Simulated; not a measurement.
# SiC (singlet): one geometry, many settings at distance Si1–C2 = 1.478 Å, part 2 of 2

Gaussian basis; the settings change from run to run. The steps go on from the part before.

**10. BCCD on UHF/cc-pVDZ**

in.yaml

```yaml
crystal:
  periodic: [false, false, false]
  atoms:
    - {symbol: Si, position_ang: [0.000000, 0.000000, 0.000000]}
    - {symbol: C, position_ang: [0.000000, 0.000000, 1.478000]}
basis:
  gaussian: {orbitals: cc-pVDZ, fitting: {mean_field: def2-universal-jkfit}}
magnetization: {spin_polarized: true, initial_magnetization: 0}
hamiltonian: {pseudopotentials: {relativity: scalar}}
correlation: {method: bccd, electrons: valence}
output: {forces: true}
```

On the command line:

```
$ dft run in.yaml --threads 1 --pin off --events-out ev --progress --plain --max-ram 2393MiB
```

Standard output:

```text
Functional definition: HF
  name "HF"
  cite "Fock, Z. Phys. 61, 126 (1930) doi:10.1007/BF01340294"
  parent pbe
  exchange = exact_x
  correlation = 0
203 factors; integrals over basis functions are off by at most 2.8e-2 eV
mean field evaluation 1: about -8897.2675 eV, gradient 1.6e1 eV
mean field evaluation 2: about -8896.5927 eV, gradient 2.0e1 eV
mean field evaluation 4: about -8899.3701 eV, gradient 9.8e-1 eV
mean field evaluation 8: about -8899.4259 eV, gradient 2.3e-6 eV
mean field evaluation 16: about -8900.8622 eV, gradient 9.1e-1 eV
mean field evaluation 32: about -8900.3732 eV, gradient 6.6e0 eV
mean field evaluation 64: about -8899.4259 eV, gradient 2.5e-6 eV
mean field evaluation 96: about -8900.8867 eV, gradient 2.6e-4 eV
mean field evaluation 128: about -8900.8925 eV, gradient 6.7e-2 eV
mean field evaluation 160: about -8900.7058 eV, gradient 1.2e0 eV
mean field evaluation 192: about -8897.4257 eV, gradient 8.6e0 eV
mean field evaluation 224: about -8900.7127 eV, gradient 1.7e0 eV
mean field evaluation 256: about -8899.4132 eV, gradient 9.7e-2 eV
mean field evaluation 288: about -8900.2350 eV, gradient 5.1e-1 eV
mean field evaluation 320: about -8898.6774 eV, gradient 4.3e0 eV
mean field evaluation 352: about -8900.8867 eV, gradient 1.2e-2 eV
mean field evaluation 384: about -8899.8681 eV, gradient 1.2e-1 eV
mean field evaluation 416: about -8900.8867 eV, gradient 2.5e-4 eV
mean field evaluation 448: about -8898.9728 eV, gradient 6.6e-1 eV
mean field evaluation 480: about -8895.9780 eV, gradient 8.1e0 eV
mean field evaluation 512: about -8900.7712 eV, gradient 1.2e0 eV
mean field evaluation 544: about -8897.0024 eV, gradient 1.9e-3 eV
mean field evaluation 576: about -8895.3167 eV, gradient 4.5e-1 eV
mean field evaluation 608: about -8895.8690 eV, gradient 8.6e0 eV
mean field evaluation 640: about -8900.8242 eV, gradient 1.4e0 eV
mean field evaluation 672: about -8894.3741 eV, gradient 1.5e1 eV
mean field evaluation 704: about -8896.2775 eV, gradient 1.4e1 eV
mean field evaluation 736: about -8900.7966 eV, gradient 9.8e-1 eV
mean field evaluation 768: about -8899.4259 eV, gradient 1.8e-2 eV
mean field evaluation 800: about -8899.8607 eV, gradient 5.8e-1 eV
mean field evaluation 832: about -8900.8867 eV, gradient 6.4e-4 eV
mean field evaluation 864: about -8898.5919 eV, gradient 1.5e0 eV
mean field evaluation 896: about -8898.4128 eV, gradient 6.9e0 eV
mean field evaluation 928: about -8900.1351 eV, gradient 3.7e0 eV
mean field evaluation 960: about -8895.1482 eV, gradient 6.3e-2 eV
mean field evaluation 992: about -8899.8689 eV, gradient 3.0e-3 eV
mean field evaluation 1024: about -8895.4389 eV, gradient 1.0e1 eV
mean field evaluation 1056: about -8895.3147 eV, gradient 2.2e-1 eV
mean field evaluation 1088: about -8900.6059 eV, gradient 1.8e0 eV
mean field evaluation 1120: about -8898.6482 eV, gradient 2.1e-2 eV
mean field evaluation 1152: about -8900.2186 eV, gradient 2.9e-4 eV
mean field -8900.89341126 eV, -327.1017996216 hartree, gradient 2.4e-6 eV, S^2 1.111210; 28 other end points of the search recorded, 0 dependent functions left out
determinant -8900.89341126 eV, -327.1017996216 hartree, with singles and doubles -8905.88983540 eV, -327.2854148220 hartree
determinant -8900.88672177 eV, -327.1015537875 hartree, with singles and doubles -8905.83912900 eV, -327.2835513963 hartree
determinant -8900.65757576 eV, -327.0931328270 hartree, with singles and doubles -8905.62774854 eV, -327.2757833075 hartree
determinant -8900.21861850 eV, -327.0770014452 hartree, with singles and doubles -8905.80326019 eV, -327.2822332416 hartree
determinant -8899.86891005 eV, -327.0641498966 hartree, with singles and doubles -8904.56714221 eV, -327.2368067439 hartree
determinant -8899.42590713 eV, -327.0478698394 hartree, with singles and doubles -8905.95763625 eV, -327.2879064573 hartree
determinant -8898.73485656 eV, -327.0224741995 hartree, with singles and doubles -8903.68902650 eV, -327.2045365869 hartree
determinant -8898.64822063 eV, -327.0192903879 hartree, with singles and doubles -8903.90916220 eV, -327.2126264246 hartree
determinant -8900.89341126 eV, -327.1017996216 hartree, with singles and doubles -8906.03534409 eV, -327.2907621679 hartree
determinant -8900.88672177 eV, -327.1015537875 hartree, with singles and doubles -8905.86380068 eV, -327.2844580638 hartree
determinant -8900.65757576 eV, -327.0931328270 hartree, with singles and doubles -8905.78399685 eV, -327.2815253269 hartree
determinant -8900.21861850 eV, -327.0770014452 hartree, with singles and doubles -8905.90993257 eV, -327.2861533794 hartree
determinant -8899.42590713 eV, -327.0478698394 hartree, with singles and doubles -8905.95809215 eV, -327.2879232113 hartree
6 core orbitals not correlated: weight in the atoms' cores, before any rotation towards them, 1.000 or more for the frozen orbitals, at most 0.000 for the correlated occupied ones
reference -8900.89341126 eV, -327.1017996216 hartree; 4, 4 occupied and 22, 22 virtual orbitals, 203 factors
second order -3.98032699 eV of doubles, -0.00000000 eV of singles
cycle   1  -5.04361420 eV  change    9.8e-2 eV  update   2.1e-1
cycle   2  -5.22474975 eV  change   -1.8e-1 eV  update   5.5e-2
cycle   3  -5.10587709 eV  change    1.2e-1 eV  update   2.6e-2
cycle   4  -5.06338280 eV  change    4.2e-2 eV  update   1.5e-2
cycle   5  -5.04342813 eV  change    2.0e-2 eV  update   1.1e-2
cycle   6  -5.03988905 eV  change    3.5e-3 eV  update   8.1e-3
cycle   7  -5.04020407 eV  change   -3.2e-4 eV  update   6.4e-3
cycle   8  -5.04161334 eV  change   -1.4e-3 eV  update   5.1e-3
cycle   9  -5.04779509 eV  change   -6.2e-3 eV  update   4.1e-3
cycle  10  -5.05359178 eV  change   -5.8e-3 eV  update   3.1e-3
cycle  11  -5.05569916 eV  change   -2.1e-3 eV  update   2.2e-3
cycle  12  -5.05568546 eV  change    1.4e-5 eV  update   1.5e-3
cycle  13  -5.05564922 eV  change    3.6e-5 eV  update   1.1e-3
cycle  14  -5.05690667 eV  change   -1.3e-3 eV  update   8.8e-4
cycle  15  -5.05615818 eV  change    7.5e-4 eV  update   7.8e-4
cycle  16  -5.05591391 eV  change    2.4e-4 eV  update   7.0e-4
cycle  17  -5.05446989 eV  change    1.4e-3 eV  update   6.3e-4
cycle  18  -5.05385229 eV  change    6.2e-4 eV  update   5.6e-4
cycle  19  -5.05201015 eV  change    1.8e-3 eV  update   4.8e-4
cycle  20  -5.04942807 eV  change    2.6e-3 eV  update   3.9e-4
cycle  21  -5.04764420 eV  change    1.8e-3 eV  update   2.4e-4
cycle  22  -5.04684118 eV  change    8.0e-4 eV  update   1.5e-4
cycle  23  -5.04677612 eV  change    6.5e-5 eV  update   9.2e-5
cycle  24  -5.04679455 eV  change   -1.8e-5 eV  update   6.0e-5
cycle  25  -5.04651568 eV  change    2.8e-4 eV  update   4.6e-5
cycle  26  -5.04639006 eV  change    1.3e-4 eV  update   3.8e-5
cycle  27  -5.04640389 eV  change   -1.4e-5 eV  update   3.1e-5
cycle  28  -5.04644710 eV  change   -4.3e-5 eV  update   2.1e-5
cycle  29  -5.04639861 eV  change    4.8e-5 eV  update   1.8e-5
cycle  30  -5.04638068 eV  change    1.8e-5 eV  update   1.3e-5
cycle  31  -5.04635584 eV  change    2.5e-5 eV  update   9.3e-6
cycle  32  -5.04631040 eV  change    4.5e-5 eV  update   7.1e-6
cycle  33  -5.04629440 eV  change    1.6e-5 eV  update   5.0e-6
cycle  34  -5.04630312 eV  change   -8.7e-6 eV  update   3.8e-6
cycle  35  -5.04630288 eV  change    2.4e-7 eV  update   1.9e-6
cycle  36  -5.04630110 eV  change    1.8e-6 eV  update   1.2e-6
cycle  37  -5.04629645 eV  change    4.6e-6 eV  update   8.5e-7
cycle  38  -5.04629650 eV  change   -5.1e-8 eV  update   7.0e-7
cycle  39  -5.04629450 eV  change    2.0e-6 eV  update   6.3e-7
cycle  40  -5.04629470 eV  change   -2.0e-7 eV  update   5.0e-7
cycle  41  -5.04629448 eV  change    2.2e-7 eV  update   3.8e-7
cycle  42  -5.04629476 eV  change   -2.8e-7 eV  update   3.2e-7
cycle  43  -5.04629374 eV  change    1.0e-6 eV  update   2.5e-7
cycle  44  -5.04629360 eV  change    1.3e-7 eV  update   2.0e-7
cycle  45  -5.04629384 eV  change   -2.4e-7 eV  update   1.2e-7
cycle  46  -5.04629323 eV  change    6.2e-7 eV  update   7.9e-8
cycle  47  -5.04629364 eV  change   -4.1e-7 eV  update   5.8e-8
cycle  48  -5.04629351 eV  change    1.3e-7 eV  update   4.8e-8
cycle  49  -5.04629335 eV  change    1.6e-7 eV  update   4.0e-8
cycle  50  -5.04629348 eV  change   -1.3e-7 eV  update   3.5e-8
cycle  51  -5.04629336 eV  change    1.2e-7 eV  update   3.0e-8
WARN: the results are in doubt because among natural orbitals the method converges to other amplitudes
the calculation of the forces begins
the multipliers restart with 30 DIIS vectors
Total energy: -8905.93970462 eV, -327.2872474819 hartree
Relativity: scalar
Atom 0 at     0.000000     0.000000     0.000000 Å, force    -0.000000     0.000000   -13.274645 eV/Å
Atom 1 at     0.000000     0.000000     1.478000 Å, force     0.000000    -0.000000    13.274645 eV/Å
Dipole moment:     0.000500     0.000000    -0.273133 e Å
In doubt: among natural orbitals the method converges to other amplitudes
```

It took 9 s on 1 thread of Arm Neoverse V2, shared host.

From the report: ⟨S²⟩ of the determinant 1.111 (pure singlet: 0.00); correlation -5.0463 eV; largest double amplitude 0.16. The determinant is far from a pure spin state, so its energy mixes those of several spin states (harmless only where they are near-degenerate, as at dissociation). Mind the lines of doubt at the end of the log.

**11. The runs in one table**

 † marks a result that the program doubts.

```tsv
level	correlated	functions	energy (eV)	time
MP2 on RHF/def2-SVP	all	32	-8886.6479	0.39 s
CASSCF(4,2)/6-31G*		34	-8883.8102	1.2 s
NEVPT4(SD)(8,7)/cc-pVDZ (lowest root of an average)	outside noble gas	32	-8891.3454	4.9 s
HF/aug-cc-pVDZ		50	-8884.2964	1.1 s
HF/cc-pVDZ		32	-8884.2558	0.24 s
HF/def2-SVPD		44	-8880.7991	0.36 s
CCSD(T) on RHF/6-31G	outside noble gas	22	-8888.0507	0.39 s
MP2 on UHF/cc-pVDZ	valence	32	-8889.6987	1.4 s
BCCD on UHF/cc-pVDZ (relativity set) †	valence	32	-8905.9397	9 s
```

**12. What came out**

What follows sums up all 2 parts.

| quantity | value |
| --- | --- |
| runs | 9 |
| quickest | HF/cc-pVDZ, 0.24 s |
| slowest | BCCD on UHF/cc-pVDZ (relativity set) †, 9 s |

What this shows: Total energies in different bases, with other cores or another treatment of relativity can't be set against each other. BCCD on UHF/cc-pVDZ (relativity set) † took 38 times as long as HF/cc-pVDZ; the jobs differ in more than the method.
